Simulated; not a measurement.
**SiHO+ (triplet): correlated methods under varied settings**

What do other methods and options give for SiHO+ (triplet) at this geometry, and how long do they take?

Computed with an electronic-structure code, Gaussian basis. Level: the settings change from run to run.

30 further runs of the same task are left out: 9 for a known fault of the program, 6 that didn't finish, 15 set aside as unsound or not needed.

## Step 1: The system

The geometry is a PBE0/def2-TZVP stationary point (not a proven minimum) of the parent state, kept for this charge and spin.

3 atoms, charge 1, spin multiplicity 3.

Atoms are counted from 1 here; the program's logs count them from 0.

Bond lengths: Si1–O2 1.523 Å, Si1–H3 1.528 Å. Angles: O2–Si1–H3 118.9°.

## Step 2: BCCD on UHF/STO-3G

Input file in.yaml:

```yaml
crystal:
  periodic: [false, false, false]
  atoms:
    - {symbol: Si, position_ang: [0.000000, -0.101589, 0.514766]}
    - {symbol: O, position_ang: [0.000000, 0.107669, -0.993765]}
    - {symbol: H, position_ang: [0.000000, 1.121646, 1.430812]}
basis:
  gaussian: {orbitals: STO-3G}
total_charge: 1
magnetization: {spin_polarized: true, initial_magnetization: 2}
hamiltonian: {pseudopotentials: {relativity: scalar}}
correlation: {method: bccd, electrons: all}
scf: {omitted_lower_state_checks: [cluster_reference]}
```

Run with:

```sh
dft run in.yaml --threads 1 --pin off --events-out ev --progress --plain --max-ram 2393MiB
```

The program printed, shortened:

```text
Functional definition: HF
  name "HF"
  cite "Fock, Z. Phys. 61, 126 (1930) doi:10.1007/BF01340294"
  parent pbe
[...]
177 factors; integrals over basis functions are off by at most 2.8e-5 eV
[...]
mean field -9801.98167840 eV, -360.2161826594 hartree, gradient 1.2e-6 eV, S^2 2.016485; 7 other end points of the search recorded, 0 dependent functions left out
reference -9801.98167840 eV, -360.2161826594 hartree; 12, 10 occupied and 3, 5 virtual orbitals, 177 factors
second order -1.46369166 eV of doubles, -0.00000000 eV of singles
cycle   1  -1.66922854 eV  change   -2.1e-1 eV  update   9.0e-2
[...]
cycle  15  -1.97821989 eV  change    1.3e-5 eV  update   2.7e-5
Total energy: -9803.95989829 eV, -360.2888808995 hartree
Relativity: scalar
Checks for a lower state left out: cluster_reference
```

It took 0.39 s on 1 thread of Intel Xeon 6975P-C, shared host.

From the report: ⟨S²⟩ of the determinant 2.016 (pure triplet: 2.00); correlation -1.9782 eV; largest double amplitude 0.09.

## Step 3: CASCI(2,7)/6-31G

Input file in.yaml:

```yaml
crystal:
  periodic: [false, false, false]
  atoms:
    - {symbol: Si, position_ang: [0.000000, -0.101589, 0.514766]}
    - {symbol: O, position_ang: [0.000000, 0.107669, -0.993765]}
    - {symbol: H, position_ang: [0.000000, 1.121646, 1.430812]}
basis:
  gaussian: {orbitals: 6-31G}
total_charge: 1
magnetization: {spin_polarized: false, initial_magnetization: 2}
correlation: {active_space: {window: {electrons: 2, orbitals: 7}, fixed_orbitals: true}}
```

The command is unchanged.

The program printed:

```text
Functional definition: HF
  name "HF"
  cite "Fock, Z. Phys. 61, 126 (1930) doi:10.1007/BF01340294"
  parent pbe
  exchange = exact_x
  correlation = 0
248 factors; integrals over basis functions are off by at most 2.1e-4 eV
mean field evaluation 1: about -9883.7103 eV, gradient 7.1e1 eV
mean field evaluation 2: about -9883.7232 eV, gradient 7.1e1 eV
mean field evaluation 4: about -9898.2928 eV, gradient 1.3e1 eV
mean field evaluation 8: about -9901.1093 eV, gradient 1.8e0 eV
mean field evaluation 16: about -9901.2901 eV, gradient 3.1e-4 eV
mean field evaluation 32: about -9900.8477 eV, gradient 1.2e-1 eV
mean field evaluation 64: about -9900.8486 eV, gradient 9.5e-2 eV
mean field evaluation 96: about -9897.8159 eV, gradient 9.5e0 eV
mean field -9901.29013982 eV, -363.8657013028 hartree, gradient 2.7e-6 eV, S^2 2.000000; 10 other end points of the search recorded, 0 dependent functions left out
reference -9901.29013982 eV, -363.8657013028 hartree; 12, 10 occupied and 12, 14 virtual orbitals, 248 factors
state -9901.29279859 eV, -363.8657990109 hartree
Total energy: -9901.29279859 eV, -363.8657990109 hartree
```

It took 0.27 s on 1 thread of Intel Xeon 6975P-C, shared host.

From the report: 37 determinants; active occupations 1.00, 1.00, 0.00, 0.00, 0.00, 0.00, 0.00.

## Step 4: MP2 on ROHF/STO-3G

in.yaml, as its differences from that of step 3:

```diff
@@ -7,5 +7,5 @@
 basis:
-  gaussian: {orbitals: 6-31G}
+  gaussian: {orbitals: STO-3G}
 total_charge: 1
 magnetization: {spin_polarized: false, initial_magnetization: 2}
-correlation: {active_space: {window: {electrons: 2, orbitals: 7}, fixed_orbitals: true}}
+correlation: {method: mp2, electrons: valence}
```

Launched as before.

The program printed, shortened:

```text
Functional definition: HF
  name "HF"
  cite "Fock, Z. Phys. 61, 126 (1930) doi:10.1007/BF01340294"
  parent pbe
[...]
177 factors; integrals over basis functions are off by at most 2.8e-5 eV
[...]
mean field -9788.21333403 eV, -359.7102053362 hartree, gradient 2.7e-6 eV, S^2 2.000000; 10 other end points of the search recorded, 0 dependent functions left out
[...]
6 core orbitals not correlated: weight in the atoms' cores, before any rotation towards them, 1.000 or more for the frozen orbitals, at most 0.000 for the correlated occupied ones
reference -9788.21333403 eV, -359.7102053362 hartree; 6, 4 occupied and 3, 5 virtual orbitals, 177 factors
second order -1.41242749 eV of doubles, -0.03124944 eV of singles
Total energy: -9789.65701096 eV, -359.7632594848 hartree
```

It took 0.21 s on 1 thread of Intel Xeon 6975P-C, shared host.

## Step 5: MRCISD+Q(relaxed)(2,5)/6-31G

in.yaml, as its differences from that of step 4:

```diff
@@ -7,5 +7,5 @@
 basis:
-  gaussian: {orbitals: STO-3G}
+  gaussian: {orbitals: 6-31G}
 total_charge: 1
 magnetization: {spin_polarized: false, initial_magnetization: 2}
-correlation: {method: mp2, electrons: valence}
+correlation: {method: fic_mrcisd_q_relaxed, electrons: outside_noble_gas, active_space: {window: {electrons: 2, orbitals: 5}}}
```

The command is unchanged.

The program printed, shortened:

```text
Functional definition: HF
  name "HF"
  cite "Fock, Z. Phys. 61, 126 (1930) doi:10.1007/BF01340294"
  parent pbe
[...]
248 factors; integrals over basis functions are off by at most 2.1e-4 eV
[...]
mean field -9901.29013982 eV, -363.8657013028 hartree, gradient 2.7e-6 eV, S^2 2.000000; 10 other end points of the search recorded, 0 dependent functions left out
reference -9901.29013982 eV, -363.8657013028 hartree; 12, 10 occupied and 12, 14 virtual orbitals, 248 factors
state -9901.30771832 eV, -363.8663473008 hartree
contracted CI cycle   1: correlation 0.00000000 eV, 0.0000000000 hartree, residual 1.66e1 eV
contracted CI cycle   2: correlation -3.16913060 eV, -0.1164634013 hartree, residual 4.23e0 eV
contracted CI cycle   3: correlation -3.52035395 eV, -0.1293706214 hartree, residual 1.80e0 eV
contracted CI cycle   4: correlation -3.58469876 eV, -0.1317352495 hartree, residual 6.79e-1 eV
[...]
contracted CI cycle   6: correlation -3.59762689 eV, -0.1322103498 hartree, residual 1.64e-1 eV
contracted CI cycle   7: correlation -3.59847498 eV, -0.1322415165 hartree, residual 9.19e-2 eV
contracted CI cycle   8: correlation -3.59868405 eV, -0.1322491995 hartree, residual 4.71e-2 eV
contracted CI cycle   9: correlation -3.59873687 eV, -0.1322511407 hartree, residual 2.33e-2 eV
contracted CI cycle  10: correlation -3.59875333 eV, -0.1322517454 hartree, residual 1.49e-2 eV
contracted CI cycle  11: correlation -3.59875908 eV, -0.1322519568 hartree, residual 8.13e-3 eV
contracted CI cycle  12: correlation -3.59876062 eV, -0.1322520134 hartree, residual 4.23e-3 eV
contracted CI cycle  13: correlation -3.59876100 eV, -0.1322520276 hartree, residual 1.82e-3 eV
contracted CI cycle  14: correlation -3.59876107 eV, -0.1322520302 hartree, residual 7.97e-4 eV
state -9901.30771832 eV, -363.8663473008 hartree; corrected -9905.18120429 eV, -364.0086952846 hartree
WARN: 1 active orbitals are nearly empty or full. The corrections depend on them more than the energy does, and are more stable in an active space without them
Total energy: -9905.18120429 eV, -364.0086952846 hartree
```

Run time: 0.96 s. Hardware: 1 thread of Intel Xeon 6975P-C, shared host.

From the report: 17 determinants; active occupations 1.00, 1.00, 0.00, 0.00, 0.00. The report marks this result as in doubt.

## Step 6: CCSD(T) on ROHF/6-31G

in.yaml, as its differences from that of step 5:

```diff
@@ -10,2 +10,2 @@
 magnetization: {spin_polarized: false, initial_magnetization: 2}
-correlation: {method: fic_mrcisd_q_relaxed, electrons: outside_noble_gas, active_space: {window: {electrons: 2, orbitals: 5}}}
+correlation: {method: ccsd_t, electrons: outside_noble_gas}
```

Launched as before.

The program printed, shortened:

```text
Functional definition: HF
  name "HF"
  cite "Fock, Z. Phys. 61, 126 (1930) doi:10.1007/BF01340294"
  parent pbe
[...]
248 factors; integrals over basis functions are off by at most 2.1e-4 eV
[...]
mean field -9901.29013982 eV, -363.8657013028 hartree, gradient 2.7e-6 eV, S^2 2.000000; 13 other end points of the search recorded, 0 dependent functions left out
[...]
determinant -9901.29013982 eV, -363.8657013028 hartree, with singles and doubles -9905.09603544 eV, -364.0055653872 hartree
determinant -9900.84788431 eV, -363.8494487126 hartree, with singles and doubles -9904.57036357 eV, -363.9862473025 hartree
determinant -9899.75957425 eV, -363.8094540556 hartree, with singles and doubles -9903.88373638 eV, -363.9610142185 hartree
determinant -9898.18646216 eV, -363.7516432526 hartree, with singles and doubles -9902.33497319 eV, -363.9040982210 hartree
determinant -9897.89288823 eV, -363.7408546095 hartree, with singles and doubles -9901.95902053 eV, -363.8902822157 hartree
determinant -9901.29013982 eV, -363.8657013028 hartree, with singles and doubles -9905.11502666 eV, -364.0062633015 hartree
determinant -9900.84788431 eV, -363.8494487126 hartree, with singles and doubles -9904.57241016 eV, -363.9863225130 hartree
6 core orbitals not correlated: weight in the atoms' cores, before any rotation towards them, 1.000 or more for the frozen orbitals, at most 0.000 for the correlated occupied ones
reference -9901.29013982 eV, -363.8657013028 hartree; 6, 4 occupied and 12, 14 virtual orbitals, 248 factors
second order -3.27441388 eV of doubles, -0.03679860 eV of singles
cycle   1  -3.82488772 eV  change   -8.8e-7 eV  update   2.9e-6
perturbative correction -0.10434829 eV, -0.0038347289 hartree
Total energy: -9905.21937583 eV, -364.0100980628 hartree
```

Run time: 0.99 s. Hardware: 1 thread of Intel Xeon 6975P-C, shared host.

From the report: correlation -3.9292 eV; T1 0.043; largest double amplitude 0.06.

## Step 7: BCCD on ROHF/cc-pVDZ

in.yaml, as its differences from that of step 6:

```diff
@@ -7,5 +7,6 @@
 basis:
-  gaussian: {orbitals: 6-31G}
+  gaussian: {orbitals: cc-pVDZ}
 total_charge: 1
 magnetization: {spin_polarized: false, initial_magnetization: 2}
-correlation: {method: ccsd_t, electrons: outside_noble_gas}
+correlation: {method: bccd, electrons: valence}
+accuracy: high
```

The command is unchanged.

The program printed, shortened:

```text
Functional definition: HF
  name "HF"
  cite "Fock, Z. Phys. 61, 126 (1930) doi:10.1007/BF01340294"
  parent pbe
[...]
726 factors; integrals over basis functions are off by at most 3.5e-9 eV
[...]
mean field -9904.10241267 eV, -363.9690504238 hartree, gradient 2.3e-8 eV, S^2 2.000000; 10 other end points of the search recorded, 0 dependent functions left out
[...]
determinant -9904.10241267 eV, -363.9690504238 hartree, with singles and doubles -9910.21590000 eV, -364.1937169394 hartree
determinant -9903.72911608 eV, -363.9553320272 hartree, with singles and doubles -9909.82622443 eV, -364.1793966265 hartree
determinant -9902.33469620 eV, -363.9040880418 hartree, with singles and doubles -9908.84516161 eV, -364.1433432327 hartree
determinant -9900.72779071 eV, -363.8450353542 hartree, with singles and doubles -9907.29043637 eV, -364.0862081339 hartree
determinant -9904.10241267 eV, -363.9690504238 hartree, with singles and doubles -9910.22458529 eV, -364.1940361181 hartree
determinant -9903.72911608 eV, -363.9553320272 hartree, with singles and doubles -9909.82810104 eV, -364.1794655905 hartree
6 core orbitals not correlated: weight in the atoms' cores, before any rotation towards them, 1.000 or more for the frozen orbitals, at most 0.000 for the correlated occupied ones
reference -9904.10241267 eV, -363.9690504238 hartree; 6, 4 occupied and 25, 27 virtual orbitals, 726 factors
second order -5.31666510 eV of doubles, -0.10046814 eV of singles
cycle   1  -6.10523849 eV  change    1.7e-2 eV  update   1.2e-2
[...]
cycle  28  -6.10339736 eV  change   2.7e-11 eV  update   1.2e-9
Total energy: -9910.20581003 eV, -364.1933461397 hartree
```

It took 3.8 s on 1 thread of Intel Xeon 6975P-C, shared host.

From the report: correlation -6.1034 eV; largest double amplitude 0.05.

## Step 8: MP2 on UHF/cc-pVDZ

in.yaml, as its differences from that of step 7:

```diff
@@ -9,4 +9,3 @@
 total_charge: 1
-magnetization: {spin_polarized: false, initial_magnetization: 2}
-correlation: {method: bccd, electrons: valence}
-accuracy: high
+magnetization: {spin_polarized: true, initial_magnetization: 2}
+correlation: {method: mp2, electrons: outside_noble_gas}
```

Same command.

The program printed, shortened:

```text
Functional definition: HF
  name "HF"
  cite "Fock, Z. Phys. 61, 126 (1930) doi:10.1007/BF01340294"
  parent pbe
[...]
356 factors; integrals over basis functions are off by at most 1.0e-3 eV
[...]
mean field -9904.27094761 eV, -363.9752439689 hartree, gradient 3.6e-6 eV, S^2 2.016903; 8 other end points of the search recorded, 0 dependent functions left out
6 core orbitals not correlated: weight in the atoms' cores, before any rotation towards them, 1.000 or more for the frozen orbitals, at most 0.000 for the correlated occupied ones
reference -9904.27094761 eV, -363.9752439689 hartree; 6, 4 occupied and 25, 27 virtual orbitals, 356 factors
second order -5.26083227 eV of doubles, -0.00000000 eV of singles
Total energy: -9909.53177988 eV, -364.1685759887 hartree
```

Run time: 0.57 s. Hardware: 1 thread of Intel Xeon 6975P-C, shared host.

From the report: ⟨S²⟩ of the determinant 2.017 (pure triplet: 2.00).

## Step 9: BCCD on UHF/cc-pVDZ

in.yaml, as its differences from that of step 8:

```diff
@@ -10,2 +10,3 @@
 magnetization: {spin_polarized: true, initial_magnetization: 2}
-correlation: {method: mp2, electrons: outside_noble_gas}
+correlation: {method: bccd, electrons: outside_noble_gas}
+output: {forces: true}
```

Launched as before.

The program printed, shortened:

```text
Functional definition: HF
  name "HF"
  cite "Fock, Z. Phys. 61, 126 (1930) doi:10.1007/BF01340294"
  parent pbe
[...]
356 factors; integrals over basis functions are off by at most 1.0e-3 eV
[...]
mean field -9904.27094761 eV, -363.9752439689 hartree, gradient 3.6e-6 eV, S^2 2.016903; 11 other end points of the search recorded, 0 dependent functions left out
determinant -9904.27094761 eV, -363.9752439689 hartree, with singles and doubles -9910.22149901 eV, -364.1939226992 hartree
determinant -9903.90721003 eV, -363.9618768591 hartree, with singles and doubles -9909.83220124 eV, -364.1796162702 hartree
determinant -9902.59894710 eV, -363.9137990834 hartree, with singles and doubles -9908.85097564 eV, -364.1435568945 hartree
determinant -9901.16029569 eV, -363.8609296193 hartree, with singles and doubles -9907.27446540 eV, -364.0856212115 hartree
[...]
determinant -9903.90721003 eV, -363.9618768591 hartree, with singles and doubles -9909.83372468 eV, -364.1796722554 hartree
6 core orbitals not correlated: weight in the atoms' cores, before any rotation towards them, 1.000 or more for the frozen orbitals, at most 0.000 for the correlated occupied ones
reference -9904.27094761 eV, -363.9752439689 hartree; 6, 4 occupied and 25, 27 virtual orbitals, 356 factors
second order -5.26083227 eV of doubles, -0.00000000 eV of singles
cycle   1  -5.93606058 eV  change    2.2e-2 eV  update   1.1e-2
[...]
cycle  18  -5.93583332 eV  change   -5.2e-8 eV  update   1.6e-7
[...]
Total energy: -9910.20678093 eV, -364.1933818198 hartree
Atom 0 at     0.000000    -0.101589     0.514766 Å, force    -0.000000    -1.323450     7.802733 eV/Å
Atom 1 at     0.000000     0.107669    -0.993765 Å, force     0.000000     1.356371    -7.365348 eV/Å
Atom 2 at     0.000000     1.121646     1.430812 Å, force    -0.000000    -0.032921    -0.437386 eV/Å
Dipole moment:     0.000000    -0.080094     0.599868 e Å
```

Run time: 3.6 s. Hardware: 1 thread of Intel Xeon 6975P-C, shared host.

From the report: ⟨S²⟩ of the determinant 2.017 (pure triplet: 2.00); correlation -5.9358 eV; largest double amplitude 0.05.

## Step 10: BCCD(T) on UHF/STO-3G

in.yaml, as its differences from that of step 9:

```diff
@@ -7,6 +7,5 @@
 basis:
-  gaussian: {orbitals: cc-pVDZ}
+  gaussian: {orbitals: STO-3G}
 total_charge: 1
 magnetization: {spin_polarized: true, initial_magnetization: 2}
-correlation: {method: bccd, electrons: outside_noble_gas}
-output: {forces: true}
+correlation: {method: bccd_t, electrons: all, diis_vectors: 12}
```

Same command.

The program printed, shortened:

```text
Functional definition: HF
  name "HF"
  cite "Fock, Z. Phys. 61, 126 (1930) doi:10.1007/BF01340294"
  parent pbe
[...]
177 factors; integrals over basis functions are off by at most 2.8e-5 eV
[...]
mean field -9788.29602860 eV, -359.7132443056 hartree, gradient 1.2e-6 eV, S^2 2.016119; 9 other end points of the search recorded, 0 dependent functions left out
determinant -9788.29602860 eV, -359.7132443056 hartree, with singles and doubles -9790.29996130 eV, -359.7868874743 hartree
determinant -9787.75374879 eV, -359.6933158904 hartree, with singles and doubles -9789.61238618 eV, -359.7616195545 hartree
determinant -9786.16665150 eV, -359.6349911407 hartree, with singles and doubles -9788.38173702 eV, -359.7163940320 hartree
determinant -9784.83974312 eV, -359.5862281570 hartree, with singles and doubles -9787.11501295 eV, -359.6698427810 hartree
reference -9788.29602860 eV, -359.7132443056 hartree; 12, 10 occupied and 3, 5 virtual orbitals, 177 factors
second order -1.46293994 eV of doubles, -0.00000000 eV of singles
cycle   1  -1.97957942 eV  change    2.4e-2 eV  update   2.1e-2
[...]
cycle  13  -1.97760284 eV  change    1.4e-5 eV  update   1.5e-5
perturbative correction -0.17931003 eV, -0.0065895221 hartree
Total energy: -9790.45294147 eV, -359.7925093917 hartree
```

Wall time 0.63 s (1 thread of Intel Xeon 6975P-C, shared host).

From the report: ⟨S²⟩ of the determinant 2.016 (pure triplet: 2.00); correlation -2.1569 eV; largest double amplitude 0.09.

## Step 11: The runs in one table

Where basis and cores are those of an earlier UCCSDT(Q)/cc-pVDZ run (-9910.4174 eV), and the state is the same kind, the miss against it is given. † marks a result that the program doubts.

```tsv
level	correlated	functions	energy (eV)	from UCCSDT(Q) (meV)	time
BCCD on UHF/STO-3G (relativity set)	all	15	-9803.9599		0.39 s
CASCI(2,7)/6-31G		24	-9901.2928		0.27 s
MP2 on ROHF/STO-3G	valence	15	-9789.6570		0.21 s
MRCISD+Q(relaxed)(2,5)/6-31G †	outside noble gas	24	-9905.1812		0.96 s
CCSD(T) on ROHF/6-31G	outside noble gas	24	-9905.2194		0.99 s
BCCD on ROHF/cc-pVDZ	valence	37	-9910.2058	211.6	3.8 s
MP2 on UHF/cc-pVDZ	outside noble gas	37	-9909.5318	885.7	0.57 s
BCCD on UHF/cc-pVDZ	outside noble gas	37	-9910.2068	210.7	3.6 s
BCCD(T) on UHF/STO-3G	all	15	-9790.4529		0.63 s
```

## Step 12: Summary of results

| quantity | value |
| --- | --- |
| runs | 9 |
| quickest | MP2 on ROHF/STO-3G, 0.21 s |
| slowest | BCCD on ROHF/cc-pVDZ, 3.8 s |

**Reading.** Total energies in different bases, with other cores or another treatment of relativity can't be set against each other. BCCD on ROHF/cc-pVDZ took 18 times as long as MP2 on ROHF/STO-3G; the jobs differ in more than the method. Among the correlated runs with a miss given, it spans +211 to +886 meV.
